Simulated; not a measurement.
# HF/STO-3G run of CO (carbon monoxide)

Aim: the vertical ionisation energy of CO (carbon monoxide) at HF/STO-3G, from 2 runs. 

Program for the calculation: unnamed code.

38 further runs of the same task are left out: 10 that didn't finish, 28 set aside as unsound or not needed.

**Experimental background.**

NIST CCCBDB quotes, for the gas: vertical ionisation energy 14.01 eV.

The results are compared with them further down.

**1. The system as given**

CO has 2 atoms, charge 0, and is taken as a singlet. SMILES: `[C-]#[O+]`. The shape is that of a PBE0-D4/def2-TZVP optimisation.

Bond lengths: C1–O2 1.123 Å.

**2. The energy at HF/STO-3G**

The input, run.yaml:

```yaml
crystal:
  periodic: [false, false, false]
  atoms:
    - {symbol: C, position_ang: [0.479900, -0.155100, 0.247200]}
    - {symbol: O, position_ang: [-0.479900, 0.155100, -0.247200]}
basis:
  gaussian:
    orbitals: STO-3G
total_charge: 0
hamiltonian:
  xc: hf
accuracy: high
```

The run is started by

```console
$ dft run run.yaml --threads 1 --pin off --max-ram 2610MiB --events-out events.jsonl --progress --plain --runs-dir runs
```

Standard output:

```text
Warning: RAYON_NUM_THREADS=1 ignored (pool sized by the plan → 1); use --threads N
Functional definition: HF
  name "HF"
  exchange = exact_x
  correlation = 0
149 factors; integrals over basis functions are off by at most 8.6e-9 eV
mean field evaluation 1: about -3025.8543 eV, gradient 1.6e1 eV
mean field evaluation 2: about -3025.8688 eV, gradient 1.6e1 eV
mean field evaluation 4: about -3026.5585 eV, gradient 7.0e-1 eV
mean field evaluation 8: about -3026.5594 eV, gradient 1.2e-6 eV
mean field -3026.55936036 eV, -111.2240050175 hartree, gradient 4.8e-8 eV, S^2 0.000000; 0 other end points of the search recorded, 0 dependent functions left out
reference -3026.55936036 eV, -111.2240050175 hartree; 7, 7 occupied and 3, 3 virtual orbitals, 149 factors
Total energy: -3026.55936036 eV, -111.2240050175 hartree
```

Run time: 0.06 s. Hardware: 1 thread of Intel Xeon Platinum 8375C at 2.90GHz (Ice Lake), shared host.

**3. The doublet cation, same level**

The input, input.yaml:

```yaml
crystal:
  periodic: [false, false, false]
  atoms:
    - {symbol: C, position_ang: [0.479900, -0.155100, 0.247200]}
    - {symbol: O, position_ang: [-0.479900, 0.155100, -0.247200]}
basis:
  gaussian:
    orbitals: STO-3G
magnetization:
  spin_polarized: true
  initial_magnetization: 1
hamiltonian:
  xc: hf
accuracy: high
total_charge: 1
```

The run is started by

```console
$ dft run input.yaml --threads 1 --pin off --max-ram 2610MiB --events-out events.jsonl --progress --plain --runs-dir runs
```

Standard output:

```text
Warning: RAYON_NUM_THREADS=1 ignored (pool sized by the plan → 1); use --threads N
[... 4 set-up lines as earlier in the session ...]
149 factors; integrals over basis functions are off by at most 8.6e-9 eV
mean field evaluation 1: about -3008.6379 eV, gradient 3.2e1 eV
mean field evaluation 2: about -3008.6543 eV, gradient 3.2e1 eV
mean field evaluation 4: about -3014.8632 eV, gradient 2.7e0 eV
mean field evaluation 8: about -3015.4865 eV, gradient 8.1e-1 eV
mean field evaluation 16: about -3015.5195 eV, gradient 1.2e-8 eV
mean field -3015.51946353 eV, -110.8182962922 hartree, gradient 2.9e-8 eV, S^2 1.130857; 0 other end points of the search recorded, 0 dependent functions left out
reference -3015.51946353 eV, -110.8182962922 hartree; 7, 6 occupied and 3, 4 virtual orbitals, 149 factors
Total energy: -3015.51946353 eV, -110.8182962922 hartree
```

Run time: 0.06 s. Hardware: 1 thread of Intel Xeon Platinum 8375C at 2.90GHz (Ice Lake), shared host.

**4. Summary of results**

Level: HF/STO-3G.

```
                                          quantity          value
                          singlet CO: total energy  -111.22401 Eh
                      doublet cation: total energy  -110.81830 Eh
                              doublet cation: ⟨S²⟩          1.131
vertical ionisation energy (to the doublet cation)      11.040 eV
```

In words: The vertical ionisation energy comes to 11.04 eV (1065 kJ/mol). The measured vertical value is 14.01 eV (NIST CCCBDB): this level is 2.97 eV (21 %) too low. In a minimal basis such a difference can be off by several eV, whatever the method. ⟨S²⟩ (doublet cation) is 1.13 where a pure doublet has 0.75: the reference is spin-contaminated.
